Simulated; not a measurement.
# B2+ (quartet): PBE, r2SCAN, PBE0 over a scan of the distance B1–B2, cc-pVTZ

Aim: run B2+ (quartet) with these functionals over a scan of the distance B1–B2, and hold them against the top wave-function level at the same points.

Method: cc-pVTZ, all electrons in the functionals; program: unnamed code, Gaussian basis.

The runs, in order: PBE, r2SCAN, PBE0, at 1.281 Å; 1.479 Å; 1.628 Å; 1.811 Å; 1.938 Å; 2.296 Å; 2.553 Å; 3.012 Å; 3.592 Å; 4.444 Å; 5.557 Å.

29 further runs of the same task are left out: 8 for a known fault of the program, 15 that didn't finish, 6 set aside as unsound or not needed. Runs told in other sessions of the task aren't counted.

### 1 The geometry

The geometry derives from a PBE0/def2-TZVP stationary point (not a proven minimum). One bond is set to the value named and the two fragments are kept rigid.

2 atoms, charge 1, spin multiplicity 4.

Atoms are counted from 1 here; the program's logs count them from 0.

Bond lengths: B1–B2 1.628 Å.

No dispersion term is added.

The geometry shown and the zero of energy belong to the point 1.628 Å. The yardstick, FCI, and other wave-function levels (R restricted, U unrestricted, valence and pair active spaces) come from earlier runs.

### 2 PBE, 1.281 Å

The input, in.yaml:

```yaml
crystal:
  periodic: [false, false, false]
  atoms:
    - {symbol: B, position_ang: [0.000000, 0.000000, 0.000000]}
    - {symbol: B, position_ang: [0.000000, 0.000000, 1.281000]}
basis:
  gaussian: {orbitals: cc-pVTZ}
total_charge: 1
magnetization: {spin_polarized: true, initial_magnetization: 3}
hamiltonian: {xc: {name: PBE}}
output: {orbitals: {seedname: orbitals}}
```

On the command line:

```console
> dft run in.yaml --threads 1 --pin off --events-out ev --progress --plain --max-ram 2393MiB
```

What it wrote, cut to the lines that bear on the results:

```text
Functional definition: PBE
  name "PBE"
  cite "Perdew, Burke & Ernzerhof, Phys. Rev. Lett. 77, 3865 (1996) doi:10.1103/PhysRevLett.77.3865"
  parent pbe
[...]
424 factors; their error is unknown
[...]
mean field -1331.30056812 eV, -48.9243934905 hartree, gradient 5.8e-5 eV, S^2 3.760916; 0 other end points of the search recorded, 0 dependent functions left out
reference -1331.30060802 eV, -48.9243949567 hartree; 6, 3 occupied and 54, 57 virtual orbitals, 424 factors
Total energy: -1331.30060802 eV, -48.9243949567 hartree
```

Run time: 0.66 s. Hardware: 1 thread of Arm Neoverse V1, shared host.

From the report: ⟨S²⟩ of the determinant 3.761 (pure quartet: 3.75).

### 3 PBE, 1.479 Å

in.yaml, as its differences from that of step 2:

```diff
@@ -4,3 +4,3 @@
     - {symbol: B, position_ang: [0.000000, 0.000000, 0.000000]}
-    - {symbol: B, position_ang: [0.000000, 0.000000, 1.281000]}
+    - {symbol: B, position_ang: [0.000000, 0.000000, 1.479000]}
 basis:
```

Launched as before.

What it wrote, cut to the lines that bear on the results:

```text
Functional definition: PBE
  name "PBE"
  cite "Perdew, Burke & Ernzerhof, Phys. Rev. Lett. 77, 3865 (1996) doi:10.1103/PhysRevLett.77.3865"
  parent pbe
[...]
424 factors; their error is unknown
[...]
mean field -1332.78844146 eV, -48.9790718273 hartree, gradient 9.6e-6 eV, S^2 3.765497; 4 other end points of the search recorded, 0 dependent functions left out
reference -1332.78848107 eV, -48.9790732828 hartree; 6, 3 occupied and 54, 57 virtual orbitals, 424 factors
Total energy: -1332.78848107 eV, -48.9790732828 hartree
```

Run time: 1.4 s. Hardware: 1 thread of Arm Neoverse V1, shared host.

From the report: ⟨S²⟩ of the determinant 3.765 (pure quartet: 3.75).

### 4 PBE, 1.628 Å

in.yaml, as its differences from that of step 3:

```diff
@@ -4,3 +4,3 @@
     - {symbol: B, position_ang: [0.000000, 0.000000, 0.000000]}
-    - {symbol: B, position_ang: [0.000000, 0.000000, 1.479000]}
+    - {symbol: B, position_ang: [0.000000, 0.000000, 1.628200]}
 basis:
```

Same command.

What it wrote, cut to the lines that bear on the results:

```text
Functional definition: PBE
  name "PBE"
  cite "Perdew, Burke & Ernzerhof, Phys. Rev. Lett. 77, 3865 (1996) doi:10.1103/PhysRevLett.77.3865"
  parent pbe
[...]
424 factors; their error is unknown
[...]
mean field -1332.84312671 eV, -48.9810814730 hartree, gradient 8.8e-6 eV, S^2 3.755786; 9 other end points of the search recorded, 0 dependent functions left out
reference -1332.84316553 eV, -48.9810828998 hartree; 6, 3 occupied and 54, 57 virtual orbitals, 424 factors
Total energy: -1332.84316553 eV, -48.9810828998 hartree
```

It took 3.5 s on 1 thread of Arm Neoverse V1, shared host.

From the report: ⟨S²⟩ of the determinant 3.756 (pure quartet: 3.75).

### 5 PBE, 1.811 Å

in.yaml, as its differences from that of step 4:

```diff
@@ -4,3 +4,3 @@
     - {symbol: B, position_ang: [0.000000, 0.000000, 0.000000]}
-    - {symbol: B, position_ang: [0.000000, 0.000000, 1.628200]}
+    - {symbol: B, position_ang: [0.000000, 0.000000, 1.811000]}
 basis:
```

Launched as before.

What it wrote, cut to the lines that bear on the results:

```text
Functional definition: PBE
  name "PBE"
  cite "Perdew, Burke & Ernzerhof, Phys. Rev. Lett. 77, 3865 (1996) doi:10.1103/PhysRevLett.77.3865"
  parent pbe
[...]
424 factors; their error is unknown
[...]
mean field -1332.59912923 eV, -48.9721147309 hartree, gradient 7.2e-6 eV, S^2 3.751148; 6 other end points of the search recorded, 0 dependent functions left out
reference -1332.59916698 eV, -48.9721161185 hartree; 6, 3 occupied and 54, 57 virtual orbitals, 424 factors
Total energy: -1332.59916698 eV, -48.9721161185 hartree
```

Wall time 2 s (1 thread of Arm Neoverse V1, shared host).

From the report: ⟨S²⟩ of the determinant 3.751 (pure quartet: 3.75).

From 1.628 Å: +0.244 eV.

### 6 PBE, 1.938 Å

in.yaml, as its differences from that of step 5:

```diff
@@ -4,3 +4,3 @@
     - {symbol: B, position_ang: [0.000000, 0.000000, 0.000000]}
-    - {symbol: B, position_ang: [0.000000, 0.000000, 1.811000]}
+    - {symbol: B, position_ang: [0.000000, 0.000000, 1.938000]}
 basis:
```

The command is unchanged.

What it wrote, cut to the lines that bear on the results:

```text
Functional definition: PBE
  name "PBE"
  cite "Perdew, Burke & Ernzerhof, Phys. Rev. Lett. 77, 3865 (1996) doi:10.1103/PhysRevLett.77.3865"
  parent pbe
[...]
424 factors; their error is unknown
[...]
mean field -1332.21259343 eV, -48.9579098026 hartree, gradient 3.7e-5 eV, S^2 3.751172; 7 other end points of the search recorded, 0 dependent functions left out
reference -1332.21263100 eV, -48.9579111830 hartree; 6, 3 occupied and 54, 57 virtual orbitals, 424 factors
Total energy: -1332.21263100 eV, -48.9579111830 hartree
```

It took 2.2 s on 1 thread of Arm Neoverse V1, shared host.

From the report: ⟨S²⟩ of the determinant 3.751 (pure quartet: 3.75).

From 1.628 Å: +0.631 eV.

### 7 PBE, 2.296 Å

in.yaml, as its differences from that of step 6:

```diff
@@ -4,3 +4,3 @@
     - {symbol: B, position_ang: [0.000000, 0.000000, 0.000000]}
-    - {symbol: B, position_ang: [0.000000, 0.000000, 1.938000]}
+    - {symbol: B, position_ang: [0.000000, 0.000000, 2.296000]}
 basis:
```

The command is unchanged.

What it wrote, cut to the lines that bear on the results:

```text
Functional definition: PBE
  name "PBE"
  cite "Perdew, Burke & Ernzerhof, Phys. Rev. Lett. 77, 3865 (1996) doi:10.1103/PhysRevLett.77.3865"
  parent pbe
[...]
424 factors; their error is unknown
[...]
mean field -1330.89826042 eV, -48.9096089550 hartree, gradient 3.8e-6 eV, S^2 3.751294; 8 other end points of the search recorded, 0 dependent functions left out
reference -1330.89829787 eV, -48.9096103316 hartree; 6, 3 occupied and 54, 57 virtual orbitals, 424 factors
Total energy: -1330.89829787 eV, -48.9096103316 hartree
```

Run time: 1.8 s. Hardware: 1 thread of Arm Neoverse V1, shared host.

From the report: ⟨S²⟩ of the determinant 3.751 (pure quartet: 3.75).

From 1.628 Å: +1.945 eV.

### 8 PBE, 2.553 Å

in.yaml, as its differences from that of step 7:

```diff
@@ -4,3 +4,3 @@
     - {symbol: B, position_ang: [0.000000, 0.000000, 0.000000]}
-    - {symbol: B, position_ang: [0.000000, 0.000000, 2.296000]}
+    - {symbol: B, position_ang: [0.000000, 0.000000, 2.553000]}
 basis:
```

Same command.

What it wrote, cut to the lines that bear on the results:

```text
Functional definition: PBE
  name "PBE"
  cite "Perdew, Burke & Ernzerhof, Phys. Rev. Lett. 77, 3865 (1996) doi:10.1103/PhysRevLett.77.3865"
  parent pbe
[...]
424 factors; their error is unknown
[...]
mean field -1330.05313773 eV, -48.8785512692 hartree, gradient 2.3e-6 eV, S^2 3.751781; 13 other end points of the search recorded, 0 dependent functions left out
reference -1330.05317529 eV, -48.8785526496 hartree; 6, 3 occupied and 54, 57 virtual orbitals, 424 factors
Total energy: -1330.05317529 eV, -48.8785526496 hartree
```

Wall time 3.7 s (1 thread of Arm Neoverse V1, shared host).

From the report: ⟨S²⟩ of the determinant 3.752 (pure quartet: 3.75).

From 1.628 Å: +2.790 eV.

### 9 PBE, 3.012 Å

in.yaml, as its differences from that of step 8:

```diff
@@ -4,3 +4,3 @@
     - {symbol: B, position_ang: [0.000000, 0.000000, 0.000000]}
-    - {symbol: B, position_ang: [0.000000, 0.000000, 2.553000]}
+    - {symbol: B, position_ang: [0.000000, 0.000000, 3.012000]}
 basis:
```

Same command.

What it wrote, cut to the lines that bear on the results:

```text
Functional definition: PBE
  name "PBE"
  cite "Perdew, Burke & Ernzerhof, Phys. Rev. Lett. 77, 3865 (1996) doi:10.1103/PhysRevLett.77.3865"
  parent pbe
[...]
424 factors; their error is unknown
[...]
mean field -1329.27652171 eV, -48.8500111567 hartree, gradient 1.1e-5 eV, S^2 3.757874; 14 other end points of the search recorded, 0 dependent functions left out
reference -1329.27656217 eV, -48.8500126436 hartree; 6, 3 occupied and 54, 57 virtual orbitals, 424 factors
Total energy: -1329.27656217 eV, -48.8500126436 hartree
```

Run time: 4.3 s. Hardware: 1 thread of Arm Neoverse V1, shared host.

From the report: ⟨S²⟩ of the determinant 3.758 (pure quartet: 3.75).

From 1.628 Å: +3.567 eV.

### 10 PBE, 3.592 Å

in.yaml, as its differences from that of step 9:

```diff
@@ -4,3 +4,3 @@
     - {symbol: B, position_ang: [0.000000, 0.000000, 0.000000]}
-    - {symbol: B, position_ang: [0.000000, 0.000000, 3.012000]}
+    - {symbol: B, position_ang: [0.000000, 0.000000, 3.592000]}
 basis:
```

Same command.

What it wrote, cut to the lines that bear on the results:

```text
Functional definition: PBE
  name "PBE"
  cite "Perdew, Burke & Ernzerhof, Phys. Rev. Lett. 77, 3865 (1996) doi:10.1103/PhysRevLett.77.3865"
  parent pbe
[...]
424 factors; their error is unknown
[...]
mean field -1328.93861371 eV, -48.8375932668 hartree, gradient 2.3e-5 eV, S^2 3.752640; 18 other end points of the search recorded, 0 dependent functions left out
reference -1328.93865589 eV, -48.8375948171 hartree; 6, 3 occupied and 54, 57 virtual orbitals, 424 factors
Total energy: -1328.93865589 eV, -48.8375948171 hartree
```

Wall time 5.5 s (1 thread of Arm Neoverse V1, shared host).

From the report: ⟨S²⟩ of the determinant 3.753 (pure quartet: 3.75).

From 1.628 Å: +3.905 eV.

### 11 PBE, 4.444 Å

in.yaml, as its differences from that of step 10:

```diff
@@ -4,3 +4,3 @@
     - {symbol: B, position_ang: [0.000000, 0.000000, 0.000000]}
-    - {symbol: B, position_ang: [0.000000, 0.000000, 3.592000]}
+    - {symbol: B, position_ang: [0.000000, 0.000000, 4.444000]}
 basis:
```

The command is unchanged.

What it wrote, cut to the lines that bear on the results:

```text
Functional definition: PBE
  name "PBE"
  cite "Perdew, Burke & Ernzerhof, Phys. Rev. Lett. 77, 3865 (1996) doi:10.1103/PhysRevLett.77.3865"
  parent pbe
[...]
424 factors; their error is unknown
[...]
mean field -1328.78384972 eV, -48.8319057951 hartree, gradient 4.0e-6 eV, S^2 3.751229; 16 other end points of the search recorded, 0 dependent functions left out
reference -1328.78389460 eV, -48.8319074443 hartree; 6, 3 occupied and 54, 57 virtual orbitals, 424 factors
Total energy: -1328.78389460 eV, -48.8319074443 hartree
```

Wall time 7.5 s (1 thread of Arm Neoverse V1, shared host).

From the report: ⟨S²⟩ of the determinant 3.751 (pure quartet: 3.75).

From 1.628 Å: +4.059 eV.

### 12 PBE, 5.557 Å

in.yaml, as its differences from that of step 11:

```diff
@@ -4,3 +4,3 @@
     - {symbol: B, position_ang: [0.000000, 0.000000, 0.000000]}
-    - {symbol: B, position_ang: [0.000000, 0.000000, 4.444000]}
+    - {symbol: B, position_ang: [0.000000, 0.000000, 5.557000]}
 basis:
```

The command is unchanged.

What it wrote, cut to the lines that bear on the results:

```text
Functional definition: PBE
  name "PBE"
  cite "Perdew, Burke & Ernzerhof, Phys. Rev. Lett. 77, 3865 (1996) doi:10.1103/PhysRevLett.77.3865"
  parent pbe
[...]
424 factors; their error is unknown
[...]
mean field -1328.79497282 eV, -48.8323145614 hartree, gradient 1.0e-6 eV, S^2 3.751057; 18 other end points of the search recorded, 0 dependent functions left out
reference -1328.79502173 eV, -48.8323163591 hartree; 6, 3 occupied and 54, 57 virtual orbitals, 424 factors
Total energy: -1328.79502173 eV, -48.8323163591 hartree
```

It took 9.5 s on 1 thread of Arm Neoverse V1, shared host.

From the report: ⟨S²⟩ of the determinant 3.751 (pure quartet: 3.75).

From 1.628 Å: +4.048 eV.

### 13 r2SCAN, 1.281 Å

The input, in.yaml:

```yaml
crystal:
  periodic: [false, false, false]
  atoms:
    - {symbol: B, position_ang: [0.000000, 0.000000, 0.000000]}
    - {symbol: B, position_ang: [0.000000, 0.000000, 1.281000]}
basis:
  gaussian: {orbitals: cc-pVTZ}
total_charge: 1
magnetization: {spin_polarized: true, initial_magnetization: 3}
hamiltonian: {xc: {name: r2SCAN}}
output: {forces: true}
```

The command is unchanged.

What it wrote, cut to the lines that bear on the results:

```text
Functional definition: r2SCAN
  name "r2SCAN"
  cite "Furness, Kaplan, Ning, Perdew & Sun, J. Phys. Chem. Lett. 11, 8208 (2020) doi:10.1021/acs.jpclett.0c02405"
  cite "Furness, Kaplan, Ning, Perdew & Sun, J. Phys. Chem. Lett. 11, 9248 (2020) doi:10.1021/acs.jpclett.0c03077"
  parent r2scan
[...]
424 factors; their error is unknown
[...]
mean field -1332.87552774 eV, -48.9822721891 hartree, gradient 2.3e-5 eV, S^2 3.776646; 4 other end points of the search recorded, 0 dependent functions left out
[...]
reference -1332.87554195 eV, -48.9822727112 hartree; 6, 3 occupied and 54, 57 virtual orbitals, 424 factors
Total energy: -1332.87554195 eV, -48.9822727112 hartree
Atom 0 at     0.000000     0.000000     0.000000 Å, force     0.000000    -0.000000   -14.597857 eV/Å
Atom 1 at     0.000000     0.000000     1.281000 Å, force    -0.000000    -0.000000    14.597857 eV/Å
Dipole moment:     0.000000     0.000000     0.000000 e Å
```

Wall time 2.8 s (1 thread of Arm Neoverse V1, shared host).

From the report: ⟨S²⟩ of the determinant 3.777 (pure quartet: 3.75).

### 14 r2SCAN, 1.479 Å

in.yaml, as its differences from that of step 13:

```diff
@@ -4,3 +4,3 @@
     - {symbol: B, position_ang: [0.000000, 0.000000, 0.000000]}
-    - {symbol: B, position_ang: [0.000000, 0.000000, 1.281000]}
+    - {symbol: B, position_ang: [0.000000, 0.000000, 1.479000]}
 basis:
```

Same command.

What it wrote, cut to the lines that bear on the results:

```text
Functional definition: r2SCAN
  name "r2SCAN"
  cite "Furness, Kaplan, Ning, Perdew & Sun, J. Phys. Chem. Lett. 11, 8208 (2020) doi:10.1021/acs.jpclett.0c02405"
  cite "Furness, Kaplan, Ning, Perdew & Sun, J. Phys. Chem. Lett. 11, 9248 (2020) doi:10.1021/acs.jpclett.0c03077"
  parent r2scan
[...]
424 factors; their error is unknown
[...]
mean field -1334.34425667 eV, -49.0362469815 hartree, gradient 2.1e-6 eV, S^2 3.785344; 4 other end points of the search recorded, 0 dependent functions left out
[...]
reference -1334.34427095 eV, -49.0362475062 hartree; 6, 3 occupied and 54, 57 virtual orbitals, 424 factors
Total energy: -1334.34427095 eV, -49.0362475062 hartree
Atom 0 at     0.000000     0.000000     0.000000 Å, force    -0.000000     0.000000    -2.023816 eV/Å
Atom 1 at     0.000000     0.000000     1.479000 Å, force     0.000000    -0.000000     2.023816 eV/Å
Dipole moment:    -0.000000     0.000000     0.000000 e Å
```

Run time: 4 s. Hardware: 1 thread of Arm Neoverse V1, shared host.

From the report: ⟨S²⟩ of the determinant 3.785 (pure quartet: 3.75).

### 15 r2SCAN, 1.628 Å

in.yaml, as its differences from that of step 14:

```diff
@@ -4,3 +4,3 @@
     - {symbol: B, position_ang: [0.000000, 0.000000, 0.000000]}
-    - {symbol: B, position_ang: [0.000000, 0.000000, 1.479000]}
+    - {symbol: B, position_ang: [0.000000, 0.000000, 1.628200]}
 basis:
```

The command is unchanged.

What it wrote, cut to the lines that bear on the results:

```text
Functional definition: r2SCAN
  name "r2SCAN"
  cite "Furness, Kaplan, Ning, Perdew & Sun, J. Phys. Chem. Lett. 11, 8208 (2020) doi:10.1021/acs.jpclett.0c02405"
  cite "Furness, Kaplan, Ning, Perdew & Sun, J. Phys. Chem. Lett. 11, 9248 (2020) doi:10.1021/acs.jpclett.0c03077"
  parent r2scan
[...]
424 factors; their error is unknown
[...]
mean field -1334.54088100 eV, -49.0434727926 hartree, gradient 2.4e-7 eV, S^2 3.752917; 7 other end points of the search recorded, 0 dependent functions left out
[...]
reference -1334.54089471 eV, -49.0434732961 hartree; 6, 3 occupied and 54, 57 virtual orbitals, 424 factors
Total energy: -1334.54089471 eV, -49.0434732961 hartree
Atom 0 at     0.000000     0.000000     0.000000 Å, force     0.000000    -0.000000    -0.147489 eV/Å
Atom 1 at     0.000000     0.000000     1.628200 Å, force    -0.000000     0.000000     0.147489 eV/Å
Dipole moment:     0.000000    -0.000000    -0.000000 e Å
```

Run time: 7 s. Hardware: 1 thread of Arm Neoverse V1, shared host.

From the report: ⟨S²⟩ of the determinant 3.753 (pure quartet: 3.75).

### 16 r2SCAN, 1.811 Å

in.yaml, as its differences from that of step 15:

```diff
@@ -4,3 +4,3 @@
     - {symbol: B, position_ang: [0.000000, 0.000000, 0.000000]}
-    - {symbol: B, position_ang: [0.000000, 0.000000, 1.628200]}
+    - {symbol: B, position_ang: [0.000000, 0.000000, 1.811000]}
 basis:
```

Launched as before.

What it wrote, cut to the lines that bear on the results:

```text
Functional definition: r2SCAN
  name "r2SCAN"
  cite "Furness, Kaplan, Ning, Perdew & Sun, J. Phys. Chem. Lett. 11, 8208 (2020) doi:10.1021/acs.jpclett.0c02405"
  cite "Furness, Kaplan, Ning, Perdew & Sun, J. Phys. Chem. Lett. 11, 9248 (2020) doi:10.1021/acs.jpclett.0c03077"
  parent r2scan
[...]
424 factors; their error is unknown
[...]
mean field -1334.25562474 eV, -49.0329898181 hartree, gradient 3.4e-6 eV, S^2 3.753104; 6 other end points of the search recorded, 0 dependent functions left out
[...]
reference -1334.25563850 eV, -49.0329903239 hartree; 6, 3 occupied and 54, 57 virtual orbitals, 424 factors
Total energy: -1334.25563850 eV, -49.0329903239 hartree
Atom 0 at     0.000000     0.000000     0.000000 Å, force     0.000000    -0.000000     2.833678 eV/Å
Atom 1 at     0.000000     0.000000     1.811000 Å, force    -0.000000     0.000000    -2.833678 eV/Å
Dipole moment:    -0.000000     0.000000     0.000000 e Å
```

It took 3.9 s on 1 thread of Arm Neoverse V1, shared host.

From the report: ⟨S²⟩ of the determinant 3.753 (pure quartet: 3.75).

From 1.628 Å: +0.285 eV.

(Part 1 of 3 ends here.)
